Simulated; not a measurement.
# C₃H₃ClO: single points with varied inputs

How do the results and run time of C₃H₃ClO respond when the settings are drawn wide?

Method: the settings change from run to run; program: unnamed code, Gaussian basis.

**1. The geometry**

The structure was relaxed beforehand with PBE0-D4 in a triple-zeta def2 set.

SMILES `CC(Cl)=C=O`, 8 atoms, charge 0, spin multiplicity 1.

Atoms are counted from 1 here; the program's logs count them from 0.

Bond lengths: C1–C2 1.489 Å, C1–H6 1.093 Å, C1–H7 1.092 Å, C1–H8 1.093 Å, C2–Cl3 1.733 Å, C2–C4 1.312 Å, C4–O5 1.159 Å. Angles: C2–C1–H6 110.7°, C2–C1–H7 110.4°, C2–C1–H8 110.7°, H6–C1–H7 108.2°, H6–C1–H8 108.4°, H7–C1–H8 108.2°, C1–C2–Cl3 119.4°, C1–C2–C4 124.4°, Cl3–C2–C4 116.2°, C2–C4–O5 179.5°.

**2. B2PLYP/aug-cc-pVDZ**

Options: charge -1, multiplicity 2, density fitting with def2-universal-jkfit, finite nuclei.

in.yaml

```yaml
crystal:
  periodic: [false, false, false]
  atoms:
    - {symbol: C, position_ang: [-0.665150, -0.612864, 0.396421]}
    - {symbol: C, position_ang: [0.519725, 0.212730, 0.031777]}
    - {symbol: Cl, position_ang: [1.919465, 0.189196, 1.053106]}
    - {symbol: C, position_ang: [0.590732, 0.978444, -1.031429]}
    - {symbol: O, position_ang: [0.644233, 1.652136, -1.973146]}
    - {symbol: H, position_ang: [-1.058451, -0.315794, 1.372310]}
    - {symbol: H, position_ang: [-1.458002, -0.488309, -0.343604]}
    - {symbol: H, position_ang: [-0.400252, -1.672738, 0.438766]}
basis:
  gaussian: {orbitals: aug-cc-pVDZ, fitting: {mean_field: def2-universal-jkfit}, nuclear_model: gaussian}
total_charge: -1
magnetization: {spin_polarized: true, initial_magnetization: 1}
hamiltonian: {xc: {name: B2PLYP}}
output: {forces: true}
```

Run with:

```bash
$ dft run in.yaml --threads 2 --pin off --events-out ev --progress --plain --max-ram 4352MiB
```

What it wrote (excerpt; [...] marks lines left out):

```text
Functional definition: B2PLYP
  name "B2PLYP"
  cite "Grimme, J. Chem. Phys. 124, 034108 (2006) doi:10.1063/1.2148954"
  cite "Becke, Phys. Rev. A 38, 3098 (1988) doi:10.1103/PhysRevA.38.3098"
  cite "Lee, Yang & Parr, Phys. Rev. B 37, 785 (1988) doi:10.1103/PhysRevB.37.785"
[...]
484 factors; integrals over basis functions are off by at most 2.4e-1 eV
[...]
mean field -17712.95509521 eV, -650.9390934769 hartree, gradient 3.2e-7 eV, S^2 0.757605; 6 other end points of the search recorded, 0 dependent functions left out
9 core orbitals not correlated: weight in the atoms' cores, before any rotation towards them, 1.000 or more for the frozen orbitals, at most 0.000 for the correlated occupied ones
reference -17712.95524417 eV, -650.9390989511 hartree; 15, 14 occupied and 122, 123 virtual orbitals, 484 factors
second order -25.77880392 eV of doubles, -0.00000000 eV of singles
[...]
Total energy: -17719.91552123 eV, -651.1948844151 hartree
Atom 0 at    -0.665150    -0.612864     0.396421 Å, force    -0.357658    -0.173050    -0.000655 eV/Å
Atom 1 at     0.519725     0.212730     0.031777 Å, force    -0.764974     0.786866    -1.683457 eV/Å
Atom 2 at     1.919465     0.189196     1.053106 Å, force     1.776211    -0.256192     1.625061 eV/Å
Atom 3 at     0.590732     0.978444    -1.031429 Å, force    -1.607474    -2.180082     2.036081 eV/Å
Atom 4 at     0.644233     1.652136    -1.973146 Å, force     1.013189     2.311722    -2.646449 eV/Å
Atom 5 at    -1.058451    -0.315794     1.372310 Å, force    -0.250021     0.104734     0.504294 eV/Å
Atom 6 at    -1.458002    -0.488309    -0.343604 Å, force     0.115554    -0.028134     0.122236 eV/Å
Atom 7 at    -0.400252    -1.672738     0.438766 Å, force     0.075174    -0.565863     0.042888 eV/Å
Dipole moment:     1.270276     0.560411     0.081053 e Å
```

Wall time 29 s (2 threads of Arm Neoverse V2, shared host).

Largest force 3.657 eV/Å, ⟨S²⟩ 0.758.

**3. B97/pcseg-2**

Options: relativity set to scalar, the search for lower states set to light.

in.yaml: that of step 2 with these lines changed.

```diff
@@ -12,6 +12,4 @@
 basis:
-  gaussian: {orbitals: aug-cc-pVDZ, fitting: {mean_field: def2-universal-jkfit}, nuclear_model: gaussian}
-total_charge: -1
-magnetization: {spin_polarized: true, initial_magnetization: 1}
-hamiltonian: {xc: {name: B2PLYP}}
-output: {forces: true}
+  gaussian: {orbitals: pcseg-2}
+hamiltonian: {xc: {name: B97}, pseudopotentials: {relativity: scalar}}
+scf: {lower_state_search: light}
```

The command is unchanged.

What it wrote (excerpt; [...] marks lines left out):

```text
Functional definition: B97
  name "B97"
  cite "Becke, J. Chem. Phys. 107, 8554 (1997) doi:10.1063/1.475007"
[...]
      + integral(e_c_pw_opposite_spin*poly(b97_u_opposite, cos0, cos1, cos2))
1063 factors; their error is unknown
[...]
mean field -17764.49043245 eV, -652.8329821886 hartree, gradient 6.4e-5 eV, S^2 0.000000; 0 other end points of the search recorded, 0 dependent functions left out
reference -17764.49045880 eV, -652.8329831567 hartree; 23, 23 occupied and 173, 173 virtual orbitals, 1063 factors
Total energy: -17764.49045880 eV, -652.8329831567 hartree
Relativity: scalar
```

Wall time 5.5 s (2 threads of Arm Neoverse V2, shared host).

**4. PBEsol/aug-pcseg-2**

Options: multiplicity 3, restricted open-shell orbitals, a grid of angular degree 11, finite nuclei, D4 dispersion.

in.yaml: that of step 3 with these lines changed.

```diff
@@ -12,4 +12,5 @@
 basis:
-  gaussian: {orbitals: pcseg-2}
-hamiltonian: {xc: {name: B97}, pseudopotentials: {relativity: scalar}}
-scf: {lower_state_search: light}
+  gaussian: {orbitals: aug-pcseg-2, final_grid: {core_spheres: 5, valence_spheres: 4, degree: 11}, nuclear_model: gaussian}
+magnetization: {spin_polarized: false, initial_magnetization: 2}
+hamiltonian: {xc: {name: PBEsol}, dispersion: d4}
+output: {forces: true}
```

The command is unchanged.

What it wrote (excerpt; [...] marks lines left out):

```text
Functional definition: PBEsol
  name "PBEsol"
  cite "Perdew et al., Phys. Rev. Lett. 100, 136406 (2008) doi:10.1103/PhysRevLett.100.136406"
  cite "Perdew, Burke & Ernzerhof, Phys. Rev. Lett. 77, 3865 (1996) doi:10.1103/PhysRevLett.77.3865"
  parent pbesol
[...]
1305 factors; their error is unknown
[...]
mean field -17678.77110659 eV, -649.6828550656 hartree, gradient 6.5e-5 eV, S^2 2.000000; 1 other end points of the search recorded, 0 dependent functions left out
[...]
reference -17678.77118541 eV, -649.6828579622 hartree; 24, 22 occupied and 279, 281 virtual orbitals, 1305 factors
Total energy: -17678.82528306 eV, -649.6848460144 hartree
Atom 0 at    -0.665150    -0.612864     0.396421 Å, force     0.221607     0.130709    -0.033622 eV/Å
Atom 1 at     0.519725     0.212730     0.031777 Å, force    -1.326117    -0.516579    -0.184359 eV/Å
Atom 2 at     1.919465     0.189196     1.053106 Å, force     1.468294    -0.434212     1.666764 eV/Å
Atom 3 at     0.590732     0.978444    -1.031429 Å, force    -0.964932    -1.261649     1.153876 eV/Å
Atom 4 at     0.644233     1.652136    -1.973146 Å, force     0.543406     2.375461    -3.070389 eV/Å
Atom 5 at    -1.058451    -0.315794     1.372310 Å, force    -0.046543     0.000592     0.462237 eV/Å
Atom 6 at    -1.458002    -0.488309    -0.343604 Å, force    -0.042865     0.104318    -0.181957 eV/Å
Atom 7 at    -0.400252    -1.672738     0.438766 Å, force     0.147150    -0.398639     0.187451 eV/Å
Dipole moment:    -0.359438    -0.326204     0.220759 e Å
```

It took 13 s on 2 threads of Arm Neoverse V2, shared host; peak memory 0.77 GiB.

Largest force 3.920 eV/Å, dipole 2.56 D.

**5. B97/6-31++G****

This run has charge +1, multiplicity 2, finite nuclei.

in.yaml: that of step 4 with these lines changed.

```diff
@@ -12,5 +12,6 @@
 basis:
-  gaussian: {orbitals: aug-pcseg-2, final_grid: {core_spheres: 5, valence_spheres: 4, degree: 11}, nuclear_model: gaussian}
-magnetization: {spin_polarized: false, initial_magnetization: 2}
-hamiltonian: {xc: {name: PBEsol}, dispersion: d4}
+  gaussian: {orbitals: "6-31++G**", nuclear_model: gaussian}
+total_charge: 1
+magnetization: {spin_polarized: true, initial_magnetization: 1}
+hamiltonian: {xc: {name: B97}}
 output: {forces: true}
```

Launched as before.

What it wrote (excerpt; [...] marks lines left out):

```text
Functional definition: B97
  name "B97"
  cite "Becke, J. Chem. Phys. 107, 8554 (1997) doi:10.1063/1.475007"
[...]
      + integral(e_c_pw_opposite_spin*poly(b97_u_opposite, cos0, cos1, cos2))
1038 factors; integrals over basis functions are off by at most 1.0e-3 eV
[...]
mean field -17715.93388253 eV, -651.0485618917 hartree, gradient 2.6e-5 eV, S^2 0.753945; 0 other end points of the search recorded, 0 dependent functions left out
[...]
reference -17715.93392821 eV, -651.0485635703 hartree; 23, 22 occupied and 94, 95 virtual orbitals, 1038 factors
Total energy: -17715.93392821 eV, -651.0485635703 hartree
Atom 0 at    -0.665150    -0.612864     0.396421 Å, force    -0.400447     0.143980    -0.491417 eV/Å
Atom 1 at     0.519725     0.212730     0.031777 Å, force     0.528731    -2.412996     3.880909 eV/Å
Atom 2 at     1.919465     0.189196     1.053106 Å, force    -0.522478     0.155539    -0.594548 eV/Å
Atom 3 at     0.590732     0.978444    -1.031429 Å, force     0.348361     3.068208    -4.215003 eV/Å
Atom 4 at     0.644233     1.652136    -1.973146 Å, force    -0.083060    -0.877284     1.216806 eV/Å
Atom 5 at    -1.058451    -0.315794     1.372310 Å, force     0.068471     0.104200     0.231402 eV/Å
Atom 6 at    -1.458002    -0.488309    -0.343604 Å, force    -0.138679    -0.016360    -0.074135 eV/Å
Atom 7 at    -0.400252    -1.672738     0.438766 Å, force     0.199101    -0.165288     0.045985 eV/Å
Dipole moment:    -0.407518    -0.182025    -0.022770 e Å
```

Wall time 8.5 s (2 threads of Arm Neoverse V2, shared host).

Largest force 5.225 eV/Å, ⟨S²⟩ 0.754.

**6. wB97X-V/ANO-RCC-VTZP**

Options: atoms shaken by 0.03 Å, relativity set to none, high accuracy.

in.yaml

```yaml
crystal:
  periodic: [false, false, false]
  atoms:
    - {symbol: C, position_ang: [-0.662899, -0.639514, 0.396073]}
    - {symbol: C, position_ang: [0.498026, 0.234184, -0.008094]}
    - {symbol: Cl, position_ang: [1.887242, 0.145448, 1.046229]}
    - {symbol: C, position_ang: [0.583336, 0.956731, -1.039356]}
    - {symbol: O, position_ang: [0.621837, 1.659368, -1.947073]}
    - {symbol: H, position_ang: [-1.095949, -0.340839, 1.360264]}
    - {symbol: H, position_ang: [-1.465663, -0.480387, -0.362811]}
    - {symbol: H, position_ang: [-0.403161, -1.696962, 0.451939]}
basis:
  gaussian: {orbitals: ANO-RCC-VTZP}
hamiltonian: {xc: {name: wB97X-V}, pseudopotentials: {relativity: none}}
accuracy: high
output: {forces: true}
```

Launched as before.

What it wrote (excerpt; [...] marks lines left out):

```text
Functional definition: wB97X-V
  name "wB97X-V"
  cite "Mardirossian & Head-Gordon, Phys. Chem. Chem. Phys. 16, 9904 (2014) doi:10.1039/C3CP54374A"
  cite "Becke, J. Chem. Phys. 107, 8554 (1997) doi:10.1063/1.475007"
  cite "Vydrov & Van Voorhis, J. Chem. Phys. 133, 244103 (2010) doi:10.1063/1.3521275"
[...]
      + integral(e_c_pw_opposite_spin*poly(b97_u_opposite, cos0, cos1)) + vv10(b, c)
3641 factors; integrals over basis functions are off by at most 3.6e-9 eV
560 factors; integrals over basis functions are off by at most 1.5e-9 eV
[...]
mean field -17716.95710618 eV, -651.0861646674 hartree, gradient 3.2e-8 eV, S^2 0.000000; 0 other end points of the search recorded, 0 dependent functions left out
[...]
reference -17716.95710591 eV, -651.0861646573 hartree; 23, 23 occupied and 173, 173 virtual orbitals, 3641 factors
WARN: the results are in doubt because the basis set is contracted for relativity, which is off
Total energy: -17716.95710591 eV, -651.0861646573 hartree
Atom 0 at    -0.662899    -0.639514     0.396073 Å, force    -0.965034     0.701646    -0.795318 eV/Å
Atom 1 at     0.498026     0.234184    -0.008094 Å, force    -0.102730    -2.771566     3.608386 eV/Å
Atom 2 at     1.887242     0.145448     1.046229 Å, force     0.124762     0.177256    -0.123278 eV/Å
Atom 3 at     0.583336     0.956731    -1.039356 Å, force    -0.015921     1.395518    -1.605520 eV/Å
Atom 4 at     0.621837     1.659368    -1.947073 Å, force     0.136904     0.811868    -1.306877 eV/Å
Atom 5 at    -1.095949    -0.340839     1.360264 Å, force     0.293685     0.069652    -0.099108 eV/Å
Atom 6 at    -1.465663    -0.480387    -0.362811 Å, force     0.395906    -0.396748     0.476707 eV/Å
Atom 7 at    -0.403161    -1.696962     0.451939 Å, force     0.132427     0.012374    -0.154991 eV/Å
Dipole moment:    -0.316658    -0.228509     0.089458 e Å
In doubt: the basis set is contracted for relativity, which is off
```

Run time: 4.8 min. Hardware: 2 threads of Arm Neoverse V2, shared host; peak memory 1.6 GiB.

Largest force 4.551 eV/Å, dipole 1.92 D. The log holds a warning on this run.

[end of part 1 of 2]
